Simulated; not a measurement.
Chalcopyrite CuGaS2 was calculated with BLYP (PAW).

Settings: plane-wave cutoff 520 eV, 10×10×10 k mesh, Fermi–Dirac smearing 0.01 eV, no spin polarisation, scalar-relativistic PAW data made under PBE.

Shape and atoms are relaxed at each volume.

The direct gap at Γ against volume; x = 100 ln(V/20.382 Å³). One gap is withheld.

| V (Å³/atom) | x | gap (eV) |
|---|---|---|
| 19.567 | -4.08 | ? |
| 19.974 | -2.02 | 0.452 |
| 20.382 | 0.00 | 0.361 |
| 20.790 | 1.98 | 0.275 |
| 21.197 | 3.92 | 0.194 |

**Question.** Fit a straight line to the rows shown, give the volume deformation potential and predict the withheld gap.

**Answer.** Means of the 4 rows: x̄ = 0.970, ȳ = 0.3205 eV. Σ(x − x̄)(y − ȳ) = -0.8516 and Σ(x − x̄)² = 19.604, so the slope is -0.0434 eV per unit of x, and dE_g/d ln V = -4.3 eV. At x = -4.08: 0.3205 + (-0.0434) × (-4.08 − (0.970)) = 0.540 eV. The run gives 0.550 eV, 0.010 eV above the line, as the curve bends the same way over all rows.

Measured, for comparison: band gap 2.5 eV (temperature not stated, no zero-point or thermal correction, direct or pseudo-direct at Γ; as tabulated in Ghosh et al. (2024), arXiv:2401.16805).

Spin–orbit coupling is not included.
